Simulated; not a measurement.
# SiH4 (singlet): one geometry, many settings at distance H1–H2 along a hydrogen transfer = 1.209 Å

Aim: run SiH4 (singlet) at one geometry under a spread of methods and options, and see what each costs and gives.

The runs use an electronic-structure code, Gaussian basis; the settings change from run to run.

8 further runs of the same task are left out: 6 that didn't finish, 2 set aside as unsound or not needed.

## Step 1: The geometry

The geometry derives from fragments relaxed apart (PBE0/def2-TZVP) and kept rigid, so it is no stationary point. A hydrogen atom is moved between rigid fragments.

5 atoms, charge 0, spin multiplicity 1.

Atoms are counted from 1 here; the program's logs count them from 0.

Bond lengths: H2–Si3 1.625 Å, Si3–H4 1.526 Å, Si3–H5 1.526 Å. Angles: H2–Si3–H4 113.7°, H2–Si3–H5 113.7°, H4–Si3–H5 91.2°.

## Step 2: CISDT/6-31G

in.yaml

```yaml
crystal:
  periodic: [false, false, false]
  atoms:
    - {symbol: H, position_ang: [-2.732487, 0.054876, 0.000000]}
    - {symbol: H, position_ang: [-1.523487, 0.054876, 0.000000]}
    - {symbol: Si, position_ang: [0.101513, 0.054876, 0.000000]}
    - {symbol: H, position_ang: [0.713693, -0.819409, 1.090012]}
    - {symbol: H, position_ang: [0.713693, -0.819409, -1.090012]}
basis:
  gaussian: {orbitals: 6-31G}
correlation: {active_space: {ras: {orbitals: [4, 0, 12], electrons: 8, max_holes: 3, max_particles: 3}, fixed_orbitals: true}}
accuracy: high
output: {forces: true}
```

Started as:

```sh
$ dft run in.yaml --threads 1 --pin off --events-out ev --progress --plain --max-ram 2393MiB
```

The log of the run:

```text
Functional definition: HF
  name "HF"
  cite "Fock, Z. Phys. 61, 126 (1930) doi:10.1007/BF01340294"
  parent pbe
  exchange = exact_x
  correlation = 0
466 factors; integrals over basis functions are off by at most 3.6e-9 eV
mean field evaluation 1: about -7918.2807 eV, gradient 6.9e0 eV
mean field evaluation 2: about -7918.2823 eV, gradient 6.9e0 eV
mean field evaluation 4: about -7918.6042 eV, gradient 3.9e-1 eV
mean field evaluation 8: about -7918.6058 eV, gradient 7.9e-7 eV
mean field -7918.60577039 eV, -291.0033946382 hartree, gradient 1.4e-8 eV, S^2 0.000000; 0 other end points of the search recorded, 0 dependent functions left out
reference -7918.60577039 eV, -291.0033946382 hartree; 9, 9 occupied and 12, 12 virtual orbitals, 466 factors
state -7921.73173475 eV, -291.1182717094 hartree
the calculation of the forces begins
mean field evaluation 16: about -7918.6058 eV, gradient 1.4e-8 eV
Total energy: -7921.73173475 eV, -291.1182717094 hartree
Atom 0 at    -2.732487     0.054876     0.000000 Å, force     1.433379    -0.434128     0.000000 eV/Å
Atom 1 at    -1.523487     0.054876     0.000000 Å, force    -2.194768     0.554049     0.000000 eV/Å
Atom 2 at     0.101513     0.054876     0.000000 Å, force     1.082823    -0.039936     0.000000 eV/Å
Atom 3 at     0.713693    -0.819409     1.090012 Å, force    -0.160717    -0.039992     0.524477 eV/Å
Atom 4 at     0.713693    -0.819409    -1.090012 Å, force    -0.160717    -0.039992    -0.524477 eV/Å
Dipole moment:     0.053663     0.016586    -0.000000 e Å
```

It took 0.72 s on 1 thread of Arm Neoverse V1, shared host.

From the report: 21,565 determinants.

## Step 3: CISDT/STO-3G

Edit in.yaml of step 2 so:

```diff
@@ -9,5 +9,3 @@
 basis:
-  gaussian: {orbitals: 6-31G}
-correlation: {active_space: {ras: {orbitals: [4, 0, 12], electrons: 8, max_holes: 3, max_particles: 3}, fixed_orbitals: true}}
-accuracy: high
-output: {forces: true}
+  gaussian: {orbitals: STO-3G}
+correlation: {active_space: {ras: {orbitals: [4, 0, 4], electrons: 8, max_holes: 3, max_particles: 3}, fixed_orbitals: true}}
```

The command is unchanged.

The log of the run:

```text
Functional definition: HF
  name "HF"
  cite "Fock, Z. Phys. 61, 126 (1930) doi:10.1007/BF01340294"
  parent pbe
  exchange = exact_x
  correlation = 0
142 factors; integrals over basis functions are off by at most 4.1e-5 eV
mean field evaluation 1: about -7826.6938 eV, gradient 1.2e1 eV
mean field evaluation 2: about -7826.7101 eV, gradient 1.2e1 eV
mean field evaluation 4: about -7827.5929 eV, gradient 1.0e0 eV
mean field evaluation 8: about -7827.6074 eV, gradient 1.4e-3 eV
mean field -7827.60738337 eV, -287.6592655960 hartree, gradient 2.1e-6 eV, S^2 0.000000; 0 other end points of the search recorded, 0 dependent functions left out
reference -7827.60738337 eV, -287.6592655960 hartree; 9, 9 occupied and 4, 4 virtual orbitals, 142 factors
state -7830.73847884 eV, -287.7743312324 hartree
Total energy: -7830.73847884 eV, -287.7743312324 hartree
```

Wall time 0.12 s (1 thread of Arm Neoverse V1, shared host).

From the report: 789 determinants.

## Step 4: NEVPT4(SD)(6,6)/6-31G

Edit in.yaml of step 3 so:

```diff
@@ -9,3 +9,3 @@
 basis:
-  gaussian: {orbitals: STO-3G}
-correlation: {active_space: {ras: {orbitals: [4, 0, 4], electrons: 8, max_holes: 3, max_particles: 3}, fixed_orbitals: true}}
+  gaussian: {orbitals: 6-31G}
+correlation: {method: fic_nevpt4_sd, electrons: outside_noble_gas, active_space: {window: {electrons: 6, orbitals: 6}, states: [{multiplicity: 1, weights: [1, 1]}, {multiplicity: 3, weights: [1]}], root: 1}}
```

Launched as before.

The log of the run (excerpt; [...] marks lines left out):

```text
Functional definition: HF
  name "HF"
  cite "Fock, Z. Phys. 61, 126 (1930) doi:10.1007/BF01340294"
  parent pbe
[...]
451 factors; integrals over basis functions are off by at most 5.9e-8 eV
[...]
mean field -7918.60577039 eV, -291.0033946379 hartree, gradient 1.8e-6 eV, S^2 0.000000; 0 other end points of the search recorded, 0 dependent functions left out; unrestricted orbitals would lower it
reference -7918.60577039 eV, -291.0033946379 hartree; 9, 9 occupied and 12, 12 virtual orbitals, 451 factors
state -7920.74647424 eV, -291.0820640535 hartree
state -7917.46263693 eV, -290.9613852581 hartree
state -7920.74647424 eV, -291.0820640535 hartree; corrected -7921.94559264 eV, -291.1261308418 hartree
state -7917.46263693 eV, -290.9613852581 hartree; corrected -7918.86424131 eV, -291.0128932693 hartree
state -7920.39248376 eV, -291.0690551434 hartree
state -7920.39248376 eV, -291.0690551434 hartree; corrected -7921.55176708 eV, -291.1116580196 hartree
Total energy: -7918.86424131 eV, -291.0128932693 hartree
```

Wall time 1 s (1 thread of Arm Neoverse V1, shared host).

From the report: 400 determinants; active occupations (of the averaged states) 1.97, 1.89, 1.31, 0.75, 0.04, 0.03.

## Step 5: NEVPT4(SD)(2,9)/6-31G

Edit in.yaml of step 4 so:

```diff
@@ -10,2 +10,2 @@
   gaussian: {orbitals: 6-31G}
-correlation: {method: fic_nevpt4_sd, electrons: outside_noble_gas, active_space: {window: {electrons: 6, orbitals: 6}, states: [{multiplicity: 1, weights: [1, 1]}, {multiplicity: 3, weights: [1]}], root: 1}}
+correlation: {method: fic_nevpt4_sd, electrons: outside_noble_gas, active_space: {window: {electrons: 2, orbitals: 9}}}
```

The command is unchanged.

The log of the run (excerpt; [...] marks lines left out):

```text
Functional definition: HF
  name "HF"
  cite "Fock, Z. Phys. 61, 126 (1930) doi:10.1007/BF01340294"
  parent pbe
[...]
268 factors; integrals over basis functions are off by at most 6.0e-4 eV
[...]
mean field -7918.60570924 eV, -291.0033923909 hartree, gradient 1.3e-6 eV, S^2 0.000000; 0 other end points of the search recorded, 0 dependent functions left out; unrestricted orbitals would lower it
reference -7918.60570924 eV, -291.0033923909 hartree; 9, 9 occupied and 12, 12 virtual orbitals, 268 factors
state -7919.94507114 eV, -291.0526130330 hartree
state -7919.94507114 eV, -291.0526130330 hartree; corrected -7921.89629786 eV, -291.1243192923 hartree
state -7919.94497543 eV, -291.0526095155 hartree
state -7919.94497543 eV, -291.0526095155 hartree; corrected -7921.90119439 eV, -291.1244992365 hartree
state -7919.94497543 eV, -291.0526095155 hartree; corrected -7921.90119439 eV, -291.1244992365 hartree
the orbitals are reached from a further start. From the first start the search ends at -7919.94506441 eV, -291.0526127854 hartree
WARN: 4 active orbitals are nearly empty or full. The corrections depend on them more than the energy does, and are more stable in an active space without them
WARN: the results are in doubt because another end's mean lies 0.000 eV lower, and its corrected mean 0.005 eV higher
Total energy: -7921.90119439 eV, -291.1244992365 hartree
In doubt: another end's mean lies 0.000 eV lower, and its corrected mean 0.005 eV higher
```

It took 5.5 s on 1 thread of Arm Neoverse V1, shared host; peak memory 0.34 GiB.

From the report: 65 determinants; active occupations 1.68, 0.32, 0.00, 0.00, 0.00, 0.00, 0.00, 0.00, 0.00. Mind the lines of doubt at the end of the log.

## Step 6: The runs in one table

Where basis and cores are those of an earlier FCI/6-31G run (-7922.0234 eV), and the state is the same kind, the miss against it is given. † marks a result that the program doubts.

| level | correlated | functions | energy (eV) | from FCI (meV) | time |
| --- | --- | --- | --- | --- | --- |
| CISDT/6-31G | outside noble gas | 21 | -7921.7317 | 291.7 | 0.72 s |
| CISDT/STO-3G | valence | 13 | -7830.7385 |  | 0.12 s |
| NEVPT4(SD)(6,6)/6-31G (excited root 1 of an average) | outside noble gas | 21 | -7918.8642 |  | 1 s |
| NEVPT4(SD)(2,9)/6-31G † | outside noble gas | 21 | -7921.9012 | 122.2 | 5.5 s |

## Step 7: Summary of results

| quantity | value |
| --- | --- |
| runs | 4 |
| quickest | CISDT/STO-3G, 0.12 s |
| slowest | NEVPT4(SD)(2,9)/6-31G †, 5.5 s |

In words: Total energies in different bases, with other cores or another treatment of relativity can't be set against each other. NEVPT4(SD)(2,9)/6-31G † took 46 times as long as CISDT/STO-3G; the jobs differ in more than the method. Among the correlated runs with a miss given, it spans +122 to +292 meV.
